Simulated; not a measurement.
Q: Ge (diamond, Fd-3m) is relaxed with plane-wave PAW r²SCAN. What lattice parameters of the conventional cell result?

A: a = 5.673 Å.

Q: Is it a metal or does it have a gap at this level?

A: A gap of 0.36 eV, direct.

Measured, for comparison: gap (eV) 0.79 [static lattice; as given in Anna Miglio, Véronique Brousseau-Couture, Emile Godbout et al., npj Computational Materials (2020), arXiv:2011.12765] against 0.36 (no spin–orbit coupling); a (Å) 5.644 [static lattice; 0 K; as given in Daniel Mejia-Rodriguez, S. B. Trickey, Physical review. B. (2018), arXiv:1807.09216] against 5.673. The calculation is for a static lattice.

The r²SCAN relaxation kept the symmetry of its start. Scalar-relativistic: spin–orbit coupling is off unless named, which matters more the heavier the elements.

Potentials: the later of the program's two PAW sets.
